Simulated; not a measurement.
**AlBSiH+ (singlet): correlated methods under varied settings**

What do other methods and options give for AlBSiH+ (singlet) at this geometry, and how long do they take?

Method: the settings change from run to run; program: unnamed code, Gaussian basis.

21 further runs of the same task are left out: 12 that didn't finish, 9 set aside as unsound or not needed. Runs told in other sessions of the task aren't counted.

**1. What is computed**

The geometry is a PBE0/def2-TZVP stationary point (not a proven minimum) of the parent state, kept for this charge and spin.

4 atoms, charge 1, spin multiplicity 1.

Atoms are counted from 1 here; the program's logs count them from 0.

Bond lengths: B1–Al2 2.108 Å, Al2–Si3 2.306 Å, Al2–H4 1.902 Å, Si3–H4 1.637 Å. Angles: B1–Al2–Si3 151.2°, B1–Al2–H4 106.7°, Si3–Al2–H4 44.5°, Al2–Si3–H4 54.5°, Al2–H4–Si3 81.0°.

**2. HF/cc-pVDZ**

Contents of in.yaml:

```yaml
crystal:
  periodic: [false, false, false]
  atoms:
    - {symbol: B, position_ang: [0.000000, 0.389670, 2.642240]}
    - {symbol: Al, position_ang: [0.000000, -0.298081, 0.649091]}
    - {symbol: Si, position_ang: [0.000000, 0.091685, -1.624044]}
    - {symbol: H, position_ang: [0.000000, 1.245050, -0.462962]}
basis:
  gaussian: {orbitals: cc-pVDZ}
total_charge: 1
magnetization: {spin_polarized: true, initial_magnetization: 0}
hamiltonian: {xc: hf, pseudopotentials: {relativity: none}}
output: {orbitals: {seedname: orbitals}}
```

Launch:

```console
dft run in.yaml --threads 1 --pin off --events-out ev --progress --plain --max-ram 2393MiB
```

What it wrote, shortened:

```text
Functional definition: HF
  name "HF"
  cite "Fock, Z. Phys. 61, 126 (1930) doi:10.1007/BF01340294"
  parent pbe
[...]
544 factors; integrals over basis functions are off by at most 1.1e-3 eV
[...]
mean field -15120.35835785 eV, -555.6629207041 hartree, gradient 4.8e-6 eV, S^2 1.488661; 14 other end points of the search recorded, 0 dependent functions left out
reference -15120.35835785 eV, -555.6629207041 hartree; 16, 16 occupied and 39, 39 virtual orbitals, 544 factors
Total energy: -15120.35835785 eV, -555.6629207041 hartree
```

It took 4.1 s on 1 thread of Arm Neoverse V2, shared host.

From the report: ⟨S²⟩ of the determinant 1.489 (pure singlet: 0.00). The determinant of HF (⟨S²⟩ 1.49) is far from a pure spin state, so its energy mixes those of several spin states; that is harmless only where they are near-degenerate.

**3. HF/6-31G***

Changes to in.yaml since step 2:

```diff
@@ -8,6 +8,6 @@
 basis:
-  gaussian: {orbitals: cc-pVDZ}
+  gaussian: {orbitals: "6-31G*"}
 total_charge: 1
 magnetization: {spin_polarized: true, initial_magnetization: 0}
-hamiltonian: {xc: hf, pseudopotentials: {relativity: none}}
+hamiltonian: {xc: hf}
 output: {orbitals: {seedname: orbitals}}
```

Same command.

What it wrote, shortened:

```text
Functional definition: HF
  name "HF"
  cite "Fock, Z. Phys. 61, 126 (1930) doi:10.1007/BF01340294"
  parent pbe
[...]
501 factors; integrals over basis functions are off by at most 1.1e-3 eV
[...]
mean field -15119.32966589 eV, -555.6251169716 hartree, gradient 4.5e-6 eV, S^2 1.465541; 13 other end points of the search recorded, 0 dependent functions left out
reference -15119.32966589 eV, -555.6251169716 hartree; 16, 16 occupied and 39, 39 virtual orbitals, 501 factors
Total energy: -15119.32966589 eV, -555.6251169716 hartree
```

Run time: 3.4 s. Hardware: 1 thread of Arm Neoverse V2, shared host.

From the report: ⟨S²⟩ of the determinant 1.466 (pure singlet: 0.00). The determinant of HF (⟨S²⟩ 1.47) is far from a pure spin state, so its energy mixes those of several spin states; that is harmless only where they are near-degenerate.

**4. CCSD on UHF/cc-pVDZ**

Changes to in.yaml since step 3:

```diff
@@ -8,6 +8,7 @@
 basis:
-  gaussian: {orbitals: "6-31G*"}
+  gaussian: {orbitals: cc-pVDZ}
 total_charge: 1
 magnetization: {spin_polarized: true, initial_magnetization: 0}
-hamiltonian: {xc: hf}
-output: {orbitals: {seedname: orbitals}}
+correlation: {method: ccsd, electrons: outside_noble_gas}
+scf: {lower_state_search: light}
+output: {forces: true}
```

Launched as before.

What it wrote, shortened:

```text
Functional definition: HF
  name "HF"
  cite "Fock, Z. Phys. 61, 126 (1930) doi:10.1007/BF01340294"
  parent pbe
[...]
544 factors; integrals over basis functions are off by at most 1.1e-3 eV
[...]
mean field -15120.35835785 eV, -555.6629207041 hartree, gradient 3.0e-6 eV, S^2 1.488661; 32 other end points of the search recorded, 0 dependent functions left out
determinant -15120.35835785 eV, -555.6629207041 hartree, with singles and doubles -15125.67385834 eV, -555.8582617442 hartree
determinant -15120.11141468 eV, -555.6538457099 hartree, with singles and doubles -15125.17307940 eV, -555.8398584575 hartree
determinant -15120.10403180 eV, -555.6535743942 hartree, with singles and doubles -15125.37825339 eV, -555.8473984626 hartree
determinant -15119.99885409 eV, -555.6497091845 hartree, with singles and doubles -15125.03184203 eV, -555.8346680798 hartree
[...]
reference -15120.35835785 eV, -555.6629207041 hartree; 5, 5 occupied and 39, 39 virtual orbitals, 544 factors
second order -3.78565904 eV of doubles, -0.00000000 eV of singles
cycle   1  -5.33378476 eV  change    2.7e-6 eV  update   5.0e-6
[...]
cycle  15  -5.33377139 eV  change    1.1e-7 eV  update   9.0e-8
WARN: the results are in doubt because among natural orbitals full CI differs from the method by +0.150 eV
[...]
Total energy: -15125.69212925 eV, -555.8589331874 hartree
Atom 0 at     0.000000     0.389670     2.642240 Å, force    -0.000000     0.503010     1.518043 eV/Å
Atom 1 at     0.000000    -0.298081     0.649091 Å, force     0.000000    -0.940091     0.172495 eV/Å
Atom 2 at     0.000000     0.091685    -1.624044 Å, force    -0.000000     0.262961    -1.539741 eV/Å
Atom 3 at     0.000000     1.245050    -0.462962 Å, force    -0.000000     0.174119    -0.150797 eV/Å
Dipole moment:     0.000000    -0.147937     0.271668 e Å
In doubt: among natural orbitals full CI differs from the method by +0.150 eV
```

Wall time 38 s (1 thread of Arm Neoverse V2, shared host).

From the report: ⟨S²⟩ of the determinant 1.489 (pure singlet: 0.00); correlation -5.3338 eV; T1 0.068; largest double amplitude 0.05. The determinant of CCSD (⟨S²⟩ 1.49) is far from a pure spin state, so its energy mixes those of several spin states; that is harmless only where they are near-degenerate. Mind the lines of doubt at the end of the log.

**5. CCSDT(Q)/B on RHF/STO-3G**

Changes to in.yaml since step 4:

```diff
@@ -8,7 +8,6 @@
 basis:
-  gaussian: {orbitals: cc-pVDZ}
+  gaussian: {orbitals: STO-3G}
 total_charge: 1
-magnetization: {spin_polarized: true, initial_magnetization: 0}
-correlation: {method: ccsd, electrons: outside_noble_gas}
-scf: {lower_state_search: light}
+magnetization: {spin_polarized: false}
+correlation: {method: ccsdt_q_b, electrons: valence}
 output: {forces: true}
```

The command is unchanged.

What it wrote, shortened:

```text
Functional definition: HF
  name "HF"
  cite "Fock, Z. Phys. 61, 126 (1930) doi:10.1007/BF01340294"
  parent pbe
[...]
409 factors; integrals over basis functions are off by at most 3.3e-8 eV
[...]
mean field -14942.78524662 eV, -549.1372292298 hartree, gradient 1.8e-6 eV, S^2 0.000000; 3 other end points of the search recorded, 0 dependent functions left out; unrestricted orbitals would lower it
determinant -14942.78524662 eV, -549.1372292298 hartree, with singles and doubles -14946.68851943 eV, -549.2806718599 hartree
determinant -14938.81879454 eV, -548.9914648041 hartree, with singles and doubles -14944.36699018 eV, -549.1953572334 hartree
11 core orbitals not correlated: weight in the atoms' cores, before any rotation towards them, 0.999 or more for the frozen orbitals, at most 0.000 for the correlated occupied ones
reference -14942.78524662 eV, -549.1372292298 hartree; 5, 5 occupied and 8, 8 virtual orbitals, 409 factors
second order -2.41080977 eV of doubles, -0.00000000 eV of singles
cycle   1  -3.19365806 eV  change   -7.8e-1 eV  update   1.1e-1
[...]
cycle  32  -3.99455444 eV  change   -1.8e-7 eV  update   1.1e-6
perturbative correction -0.00821514 eV, -0.0003019010 hartree
[...]
Total energy: -14946.78801620 eV, -549.2843282987 hartree
Atom 0 at     0.000000     0.389670     2.642240 Å, force    -0.000000     0.596706     1.937196 eV/Å
Atom 1 at     0.000000    -0.298081     0.649091 Å, force     0.000000    -1.123592    -1.037403 eV/Å
Atom 2 at     0.000000     0.091685    -1.624044 Å, force    -0.000000     0.479877    -0.088795 eV/Å
Atom 3 at     0.000000     1.245050    -0.462962 Å, force    -0.000000     0.047009    -0.810998 eV/Å
Dipole moment:     0.000000    -0.253584     0.194409 e Å
```

It took 3 s on 1 thread of Arm Neoverse V2, shared host.

From the report: correlation -4.0028 eV; T1 0.020; largest double amplitude 0.12.

**6. CCSDT on RHF/cc-pVDZ**

Changes to in.yaml since step 5:

```diff
@@ -8,6 +8,5 @@
 basis:
-  gaussian: {orbitals: STO-3G}
+  gaussian: {orbitals: cc-pVDZ}
 total_charge: 1
 magnetization: {spin_polarized: false}
-correlation: {method: ccsdt_q_b, electrons: valence}
-output: {forces: true}
+correlation: {method: ccsdt, electrons: outside_noble_gas, diis_vectors: 12}
```

Same command.

What it wrote, shortened:

```text
Functional definition: HF
  name "HF"
  cite "Fock, Z. Phys. 61, 126 (1930) doi:10.1007/BF01340294"
  parent pbe
[...]
1049 factors; integrals over basis functions are off by at most 1.7e-7 eV
[...]
mean field -15119.33832190 eV, -555.6254350743 hartree, gradient 2.7e-6 eV, S^2 0.000000; 11 other end points of the search recorded, 0 dependent functions left out; unrestricted orbitals would lower it
determinant -15119.33832190 eV, -555.6254350743 hartree, with singles and doubles -15125.46795405 eV, -555.8506949008 hartree
determinant -15117.42795387 eV, -555.5552303440 hartree, with singles and doubles -15124.66557493 eV, -555.8212080120 hartree
determinant -15116.80668337 eV, -555.5323990744 hartree, with singles and doubles -15124.72288971 eV, -555.8233142914 hartree
determinant -15116.65159074 eV, -555.5266995252 hartree, with singles and doubles -15122.96675843 eV, -555.7587776574 hartree
determinant -15111.88681254 eV, -555.3515971562 hartree, with singles and doubles -15118.13429387 eV, -555.5811878602 hartree
11 core orbitals not correlated: weight in the atoms' cores, before any rotation towards them, 1.000 or more for the frozen orbitals, at most 0.000 for the correlated occupied ones
reference -15119.33832190 eV, -555.6254350743 hartree; 5, 5 occupied and 39, 39 virtual orbitals, 1049 factors
second order -4.52862302 eV of doubles, -0.00000000 eV of singles
cycle   1  -5.51174735 eV  change   -9.8e-1 eV  update   1.2e-1
[...]
cycle  39  -6.43707004 eV  change   -8.5e-7 eV  update   5.5e-7
Total energy: -15125.77539194 eV, -555.8619930352 hartree
```

Run time: 12 s. Hardware: 1 thread of Arm Neoverse V2, shared host.

From the report: correlation -6.4371 eV; T1 0.025; largest double amplitude 0.24.

**7. NEVPT2(4,5)/6-31G**

Changes to in.yaml since step 6:

```diff
@@ -8,5 +8,5 @@
 basis:
-  gaussian: {orbitals: cc-pVDZ}
+  gaussian: {orbitals: 6-31G}
 total_charge: 1
-magnetization: {spin_polarized: false}
-correlation: {method: ccsdt, electrons: outside_noble_gas, diis_vectors: 12}
+correlation: {method: sc_nevpt2, electrons: valence, active_space: {window: {electrons: 4, orbitals: 5}}}
+output: {forces: true}
```

Launched as before.

What it wrote, shortened:

```text
Functional definition: HF
  name "HF"
  cite "Fock, Z. Phys. 61, 126 (1930) doi:10.1007/BF01340294"
  parent pbe
[...]
436 factors; integrals over basis functions are off by at most 2.1e-4 eV
[...]
mean field -15116.97185879 eV, -555.5384691591 hartree, gradient 2.4e-6 eV, S^2 0.000000; 10 other end points of the search recorded, 0 dependent functions left out; unrestricted orbitals would lower it
reference -15116.97185879 eV, -555.5384691591 hartree; 16, 16 occupied and 21, 21 virtual orbitals, 436 factors
state -15118.44470406 eV, -555.5925952243 hartree
state -15118.44470406 eV, -555.5925952243 hartree; corrected -15120.19792006 eV, -555.6570247241 hartree
state -15118.42073593 eV, -555.5917144117 hartree
state -15118.42073593 eV, -555.5917144117 hartree; corrected -15120.24429511 eV, -555.6587289755 hartree
state -15118.42073593 eV, -555.5917144117 hartree; corrected -15120.24429511 eV, -555.6587289755 hartree
state -15117.93652286 eV, -555.5739199096 hartree
state -15117.93652286 eV, -555.5739199096 hartree; corrected -15120.37359421 eV, -555.6634806299 hartree
state -15117.93652286 eV, -555.5739199096 hartree; corrected -15120.37359421 eV, -555.6634806299 hartree
the orbitals are reached from a further start. From the first start the search ends at -15118.44391570 eV, -555.5925662525 hartree
[...]
WARN: the results are in doubt because another end's mean lies 0.508 eV lower, and its corrected mean 0.176 eV higher
Total energy: -15120.37359421 eV, -555.6634806299 hartree
Atom 0 at     0.000000     0.389670     2.642240 Å, force     0.000000    -0.025967     0.070029 eV/Å
Atom 1 at     0.000000    -0.298081     0.649091 Å, force    -0.000000    -0.249397     0.787366 eV/Å
Atom 2 at     0.000000     0.091685    -1.624044 Å, force     0.000000    -0.207073    -1.003467 eV/Å
Atom 3 at     0.000000     1.245050    -0.462962 Å, force     0.000000     0.482437     0.146072 eV/Å
Dipole moment:     0.000000     0.045034     0.551991 e Å
In doubt: another end's mean lies 0.508 eV lower, and its corrected mean 0.176 eV higher
```

Wall time 3.1 s (1 thread of Arm Neoverse V2, shared host).

From the report: 52 determinants; active occupations 1.67, 1.18, 0.76, 0.38, 0.01. Mind the lines of doubt at the end of the log.

**8. BCCD(T) on UHF/cc-pVDZ**

Changes to in.yaml since step 7:

```diff
@@ -8,5 +8,5 @@
 basis:
-  gaussian: {orbitals: 6-31G}
+  gaussian: {orbitals: cc-pVDZ}
 total_charge: 1
-correlation: {method: sc_nevpt2, electrons: valence, active_space: {window: {electrons: 4, orbitals: 5}}}
-output: {forces: true}
+magnetization: {spin_polarized: true, initial_magnetization: 0}
+correlation: {method: bccd_t, electrons: outside_noble_gas}
```

The command is unchanged.

What it wrote, shortened:

```text
Functional definition: HF
  name "HF"
  cite "Fock, Z. Phys. 61, 126 (1930) doi:10.1007/BF01340294"
  parent pbe
[...]
544 factors; integrals over basis functions are off by at most 1.1e-3 eV
[...]
mean field -15120.35835785 eV, -555.6629207041 hartree, gradient 3.0e-6 eV, S^2 1.488661; 32 other end points of the search recorded, 0 dependent functions left out
determinant -15120.35835785 eV, -555.6629207041 hartree, with singles and doubles -15125.67385834 eV, -555.8582617442 hartree
determinant -15120.11141468 eV, -555.6538457099 hartree, with singles and doubles -15125.17307940 eV, -555.8398584575 hartree
determinant -15120.10403180 eV, -555.6535743942 hartree, with singles and doubles -15125.37825339 eV, -555.8473984626 hartree
determinant -15119.99885409 eV, -555.6497091845 hartree, with singles and doubles -15125.03184203 eV, -555.8346680798 hartree
[...]
determinant -15119.94777707 eV, -555.6478321385 hartree, with singles and doubles -15125.63536472 eV, -555.8568471297 hartree
determinant -15119.61254740 eV, -555.6355126755 hartree, with singles and doubles -15125.56929663 eV, -555.8544191720 hartree
11 core orbitals not correlated: weight in the atoms' cores, before any rotation towards them, 1.000 or more for the frozen orbitals, at most 0.000 for the correlated occupied ones
reference -15119.94777707 eV, -555.6478321385 hartree; 5, 5 occupied and 39, 39 virtual orbitals, 544 factors
second order -4.18422238 eV of doubles, -0.00000000 eV of singles
cycle   1  -5.67778850 eV  change    9.8e-3 eV  update   2.5e-2
[...]
cycle  20  -5.66302900 eV  change    4.8e-6 eV  update   7.3e-6
perturbative correction -0.36806102 eV, -0.0135259931 hartree
WARN: the results are in doubt because among natural orbitals full CI differs from the method by +0.310 eV
Total energy: -15125.97886709 eV, -555.8694706087 hartree
In doubt: among natural orbitals full CI differs from the method by +0.310 eV
```

Wall time 36 s (1 thread of Arm Neoverse V2, shared host).

From the report: ⟨S²⟩ of the determinant 1.161 (pure singlet: 0.00); correlation -6.0311 eV; largest double amplitude 0.12. The determinant of BCCD(T) (⟨S²⟩ 1.16) is far from a pure spin state, so its energy mixes those of several spin states; that is harmless only where they are near-degenerate. Mind the lines of doubt at the end of the log.

**9. CCSD(T) on UHF/6-31G***

Changes to in.yaml since step 8:

```diff
@@ -8,5 +8,8 @@
 basis:
-  gaussian: {orbitals: cc-pVDZ}
+  gaussian: {orbitals: "6-31G*"}
 total_charge: 1
 magnetization: {spin_polarized: true, initial_magnetization: 0}
-correlation: {method: bccd_t, electrons: outside_noble_gas}
+correlation: {method: ccsd_t, electrons: outside_noble_gas}
+accuracy: high
+scf: {omitted_lower_state_checks: [cluster_reference]}
+output: {forces: true}
```

Launched as before.

What it wrote, shortened:

```text
Functional definition: HF
  name "HF"
  cite "Fock, Z. Phys. 61, 126 (1930) doi:10.1007/BF01340294"
  parent pbe
[...]
1055 factors; integrals over basis functions are off by at most 3.5e-9 eV
[...]
mean field -15119.32969262 eV, -555.6251179539 hartree, gradient 3.9e-8 eV, S^2 1.465552; 26 other end points of the search recorded, 0 dependent functions left out
11 core orbitals not correlated: weight in the atoms' cores, before any rotation towards them, 1.000 or more for the frozen orbitals, at most 0.000 for the correlated occupied ones
reference -15119.32969262 eV, -555.6251179539 hartree; 5, 5 occupied and 39, 39 virtual orbitals, 1055 factors
second order -3.52765160 eV of doubles, -0.00000000 eV of singles
cycle   1  -4.30191266 eV  change   -7.7e-1 eV  update   1.0e-1
[...]
cycle  59  -4.98587652 eV  change  -7.3e-10 eV  update   1.0e-9
perturbative correction -0.23550059 eV, -0.0086544869 hartree
WARN: the results are in doubt because among natural orbitals full CI differs from the method by +0.188 eV
[...]
Total energy: -15124.55106972 eV, -555.8170000233 hartree
Atom 0 at     0.000000     0.389670     2.642240 Å, force     0.000000     0.408714     1.154403 eV/Å
Atom 1 at     0.000000    -0.298081     0.649091 Å, force    -0.000000    -0.778515     0.104060 eV/Å
Atom 2 at     0.000000     0.091685    -1.624044 Å, force     0.000000     0.228356    -1.115241 eV/Å
Atom 3 at     0.000000     1.245050    -0.462962 Å, force    -0.000000     0.141445    -0.143222 eV/Å
Dipole moment:     0.000000    -0.083949     0.339052 e Å
In doubt: among natural orbitals full CI differs from the method by +0.188 eV
Checks for a lower state left out: cluster_reference
```

It took 22 s on 1 thread of Arm Neoverse V2, shared host; peak memory 0.3 GiB.

From the report: ⟨S²⟩ of the determinant 1.466 (pure singlet: 0.00); correlation -5.2214 eV; T1 0.069; largest double amplitude 0.06. The determinant of CCSD(T) (⟨S²⟩ 1.47) is far from a pure spin state, so its energy mixes those of several spin states; high orders of coupled cluster remove much of that, low ones don't. The program marks this result as in doubt; its last lines say why.

**10. The runs in one table**

 † marks a result that the program doubts.

| level | correlated | functions | energy (eV) | time |
| --- | --- | --- | --- | --- |
| HF/cc-pVDZ |  | 55 | -15120.3584 | 4.1 s |
| HF/6-31G* |  | 55 | -15119.3297 | 3.4 s |
| CCSD on UHF/cc-pVDZ † | outside noble gas | 55 | -15125.6921 | 38 s |
| CCSDT(Q)/B on RHF/STO-3G | valence | 24 | -14946.7880 | 3 s |
| CCSDT on RHF/cc-pVDZ | outside noble gas | 55 | -15125.7754 | 12 s |
| NEVPT2(4,5)/6-31G † | valence | 37 | -15120.3736 | 3.1 s |
| BCCD(T) on UHF/cc-pVDZ † | outside noble gas | 55 | -15125.9789 | 36 s |
| CCSD(T) on UHF/6-31G* † | outside noble gas | 55 | -15124.5511 | 22 s |

**11. Summary of results**

| quantity | value |
| --- | --- |
| runs | 8 |
| quickest | CCSDT(Q)/B on RHF/STO-3G, 3 s |
| slowest | CCSD on UHF/cc-pVDZ †, 38 s |

Total energies in different bases, with other cores or another treatment of relativity can't be set against each other. CCSD on UHF/cc-pVDZ † took 13 times as long as CCSDT(Q)/B on RHF/STO-3G; the jobs differ in more than the method.
